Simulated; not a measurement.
# Be₂H₂ (singlet): one geometry, many settings at distance Be1–Be2 = 2.106 Å

What do other methods and options give for Be₂H₂ (singlet) at this geometry, and how long do they take?

Computed with an electronic-structure code, Gaussian basis. Level: the settings change from run to run.

27 further runs of the same task are left out: 15 for a known fault of the program, 10 that didn't finish, 2 set aside as unsound or not needed.

### Step 1. The system

The geometry derives from a PBE0/def2-TZVP stationary point (not a proven minimum). One bond is set to the value named and the two fragments are kept rigid.

4 atoms, charge 0, spin multiplicity 1.

Atoms are counted from 1 here; the program's logs count them from 0.

Bond lengths: Be1–H3 1.348 Å, Be2–H4 1.348 Å.

### Step 2. CCSD on RHF/cc-pVDZ

in.yaml reads:

```yaml
crystal:
  periodic: [false, false, false]
  atoms:
    - {symbol: Be, position_ang: [0.000000, 0.000000, 1.052730]}
    - {symbol: Be, position_ang: [0.000000, 0.000000, -1.052730]}
    - {symbol: H, position_ang: [0.000000, 0.000000, 2.400248]}
    - {symbol: H, position_ang: [0.000000, 0.000000, -2.400248]}
basis:
  gaussian: {orbitals: cc-pVDZ}
magnetization: {spin_polarized: false}
correlation: {method: ccsd, electrons: outside_noble_gas, diis_vectors: 4}
```

Started as:

```sh
dft run in.yaml --threads 1 --pin off --events-out ev --progress --plain --max-ram 2393MiB
```

Standard output:

```text
Functional definition: HF
  name "HF"
  cite "Fock, Z. Phys. 61, 126 (1930) doi:10.1007/BF01340294"
  parent pbe
  exchange = exact_x
  correlation = 0
344 factors; integrals over basis functions are off by at most 1.4e-3 eV
mean field evaluation 1: about -825.8117 eV, gradient 1.1e1 eV
mean field evaluation 2: about -825.8746 eV, gradient 1.1e1 eV
mean field evaluation 4: about -826.7386 eV, gradient 3.1e-1 eV
mean field evaluation 8: about -826.7378 eV, gradient 2.2e-3 eV
mean field evaluation 16: about -826.7356 eV, gradient 5.9e-1 eV
mean field -826.73775492 eV, -30.3820521105 hartree, gradient 2.0e-6 eV, S^2 0.000000; 0 other end points of the search recorded, 0 dependent functions left out
2 core orbitals not correlated: weight in the atoms' cores, before any rotation towards them, 1.000 or more for the frozen orbitals, at most 0.000 for the correlated occupied ones
reference -826.73775492 eV, -30.3820521105 hartree; 3, 3 occupied and 33, 33 virtual orbitals, 344 factors
second order -2.13714438 eV of doubles, -0.00000000 eV of singles
cycle   1  -2.66305042 eV  change   -5.3e-1 eV  update   6.2e-2
cycle   2  -2.89736697 eV  change   -2.3e-1 eV  update   2.5e-2
cycle   3  -2.90124464 eV  change   -3.9e-3 eV  update   6.3e-3
cycle   4  -2.90235255 eV  change   -1.1e-3 eV  update   1.4e-3
cycle   5  -2.90231218 eV  change    4.0e-5 eV  update   4.4e-4
cycle   6  -2.90215627 eV  change    1.6e-4 eV  update   1.2e-4
cycle   7  -2.90216321 eV  change   -6.9e-6 eV  update   4.0e-5
cycle   8  -2.90217882 eV  change   -1.6e-5 eV  update   1.4e-5
cycle   9  -2.90218800 eV  change   -9.2e-6 eV  update   5.2e-6
cycle  10  -2.90218882 eV  change   -8.2e-7 eV  update   2.0e-6
Total energy: -829.63994374 eV, -30.4887055825 hartree
```

Run time: 0.21 s. Hardware: 1 thread of Arm Neoverse V1, shared host.

From the report: correlation -2.9022 eV; T1 0.007; largest double amplitude 0.06.

### Step 3. CCSDT(Q)/def2-mTZVP

in.yaml, as its differences from that of step 2:

```diff
@@ -8,4 +8,5 @@
 basis:
-  gaussian: {orbitals: cc-pVDZ}
-magnetization: {spin_polarized: false}
-correlation: {method: ccsd, electrons: outside_noble_gas, diis_vectors: 4}
+  gaussian: {orbitals: def2-mTZVP}
+magnetization: {spin_polarized: true, initial_magnetization: 0}
+hamiltonian: {xc: {name: B3LYP}}
+correlation: {method: ccsdt_q, electrons: all}
```

Launched as before.

Standard output, cut to the lines that bear on the results:

```text
Functional definition: B3LYP
  name "B3LYP"
  cite "Stephens, Devlin, Chabalowski & Frisch, J. Phys. Chem. 98, 11623 (1994) doi:10.1021/j100096a001"
  cite "Becke, Phys. Rev. A 38, 3098 (1988) doi:10.1103/PhysRevA.38.3098"
  cite "Lee, Yang & Parr, Phys. Rev. B 37, 785 (1988) doi:10.1103/PhysRevB.37.785"
  cite "Vosko, Wilk & Nusair, Can. J. Phys. 58, 1200 (1980) doi:10.1139/p80-159"
[...]
564 factors; integrals over basis functions are off by at most 1.2e-7 eV
[...]
mean field -833.65129484 eV, -30.6361200161 hartree, gradient 5.9e-6 eV, S^2 0.000000; 0 other end points of the search recorded, 0 dependent functions left out
reference -826.50770703 eV, -30.3735980061 hartree; 5, 5 occupied and 23, 23 virtual orbitals, 564 factors
second order -1.98818566 eV of doubles, -0.08911674 eV of singles
cycle   1  -2.47791862 eV  change   -4.0e-1 eV  update   5.5e-2
[...]
cycle  12  -2.69930211 eV  change   -6.8e-7 eV  update   9.6e-7
perturbative correction -0.00132237 eV, -0.0000485962 hartree
Total energy: -829.20833150 eV, -30.4728441252 hartree
```

Wall time 7.5 s (1 thread of Arm Neoverse V1, shared host).

From the report: ⟨S²⟩ of the determinant 0.000 (pure singlet: 0.00); correlation -2.7006 eV; T1 0.007; largest double amplitude 0.05. The orbitals are Kohn-Sham ones, so correlation energy and T1 don't compare with those on Hartree-Fock orbitals.

### Step 4. CCSDT(Q)/B on UHF/def2-SVP

in.yaml, as its differences from that of step 3:

```diff
@@ -8,5 +8,5 @@
 basis:
-  gaussian: {orbitals: def2-mTZVP}
+  gaussian: {orbitals: def2-SVP}
 magnetization: {spin_polarized: true, initial_magnetization: 0}
-hamiltonian: {xc: {name: B3LYP}}
-correlation: {method: ccsdt_q, electrons: all}
+correlation: {method: ccsdt_q_b, electrons: outside_noble_gas}
+scf: {lower_state_search: light}
```

The command is unchanged.

Standard output, cut to the lines that bear on the results:

```text
Functional definition: HF
  name "HF"
  cite "Fock, Z. Phys. 61, 126 (1930) doi:10.1007/BF01340294"
  parent pbe
[...]
556 factors; integrals over basis functions are off by at most 1.8e-7 eV
[...]
mean field -825.92087431 eV, -30.3520323018 hartree, gradient 5.2e-7 eV, S^2 0.000000; 1 other end points of the search recorded, 0 dependent functions left out
determinant -825.92087431 eV, -30.3520323018 hartree, with singles and doubles -828.15828014 eV, -30.4342554492 hartree
determinant -822.51234569 eV, -30.2267711852 hartree, with singles and doubles -824.93490502 eV, -30.3157985986 hartree
2 core orbitals not correlated: weight in the atoms' cores, before any rotation towards them, 1.000 or more for the frozen orbitals, at most 0.000 for the correlated occupied ones
reference -825.92087431 eV, -30.3520323018 hartree; 3, 3 occupied and 23, 23 virtual orbitals, 556 factors
second order -1.62015316 eV of doubles, -0.00000000 eV of singles
cycle   1  -2.02873747 eV  change   -4.1e-1 eV  update   5.7e-2
[...]
cycle  13  -2.25503736 eV  change   -2.9e-7 eV  update   2.6e-7
perturbative correction -0.00077518 eV, -0.0000284873 hartree
Total energy: -828.17668685 eV, -30.4349318834 hartree
```

Run time: 2.6 s. Hardware: 1 thread of Arm Neoverse V1, shared host.

From the report: ⟨S²⟩ of the determinant 0.000 (pure singlet: 0.00); correlation -2.2558 eV; T1 0.008; largest double amplitude 0.06.

### Step 5. CCSDT(Q) on RHF/cc-pVDZ

in.yaml, as its differences from that of step 4:

```diff
@@ -8,5 +8,6 @@
 basis:
-  gaussian: {orbitals: def2-SVP}
-magnetization: {spin_polarized: true, initial_magnetization: 0}
-correlation: {method: ccsdt_q_b, electrons: outside_noble_gas}
+  gaussian: {orbitals: cc-pVDZ}
+magnetization: {spin_polarized: false}
+correlation: {method: ccsdt_q, electrons: all}
 scf: {lower_state_search: light}
+output: {forces: true}
```

The command is unchanged.

Standard output, cut to the lines that bear on the results:

```text
Functional definition: HF
  name "HF"
  cite "Fock, Z. Phys. 61, 126 (1930) doi:10.1007/BF01340294"
  parent pbe
[...]
650 factors; integrals over basis functions are off by at most 2.1e-7 eV
[...]
mean field -826.73780678 eV, -30.3820540163 hartree, gradient 1.9e-6 eV, S^2 0.000000; 0 other end points of the search recorded, 0 dependent functions left out
reference -826.73780678 eV, -30.3820540163 hartree; 5, 5 occupied and 33, 33 virtual orbitals, 650 factors
second order -2.19476327 eV of doubles, -0.00000000 eV of singles
cycle   1  -2.71918250 eV  change   -5.2e-1 eV  update   6.4e-2
[...]
cycle  12  -3.00780510 eV  change   -3.0e-7 eV  update   8.2e-7
perturbative correction -0.00127396 eV, -0.0000468172 hartree
[...]
Total energy: -829.74688585 eV, -30.4926356322 hartree
Atom 0 at     0.000000     0.000000     1.052730 Å, force    -0.000000    -0.000000    -0.032453 eV/Å
Atom 1 at     0.000000     0.000000    -1.052730 Å, force    -0.000000     0.000000     0.032453 eV/Å
Atom 2 at     0.000000     0.000000     2.400248 Å, force     0.000000    -0.000000     0.029370 eV/Å
Atom 3 at     0.000000     0.000000    -2.400248 Å, force     0.000000     0.000000    -0.029370 eV/Å
Dipole moment:     0.000000    -0.000000     0.000000 e Å
```

Run time: 65 s. Hardware: 1 thread of Arm Neoverse V1, shared host; peak memory 0.68 GiB.

From the report: correlation -3.0091 eV; T1 0.006; largest double amplitude 0.06.

### Step 6. All runs side by side

Where basis and cores are those of an earlier FCI/cc-pVDZ run (-829.6915 eV), and the state is the same kind, the miss against it is given.

| level | correlated | functions | energy (eV) | from FCI (meV) | time |
| --- | --- | --- | --- | --- | --- |
| CCSD on RHF/cc-pVDZ | outside noble gas | 38 | -829.6399 | 51.6 | 0.21 s |
| CCSDT(Q)/def2-mTZVP (on B3LYP orbitals) | all | 28 | -829.2083 |  | 7.5 s |
| CCSDT(Q)/B on UHF/def2-SVP | outside noble gas | 28 | -828.1767 |  | 2.6 s |
| CCSDT(Q) on RHF/cc-pVDZ | all | 38 | -829.7469 |  | 65 s |

### Step 7. Outcome

```
quantity                          value
    runs                              4
quickest    CCSD on RHF/cc-pVDZ, 0.21 s
 slowest  CCSDT(Q) on RHF/cc-pVDZ, 65 s
```

Total energies in different bases, with other cores or another treatment of relativity can't be set against each other. CCSDT(Q) on RHF/cc-pVDZ took 310 times as long as CCSD on RHF/cc-pVDZ; the jobs differ in more than the method.
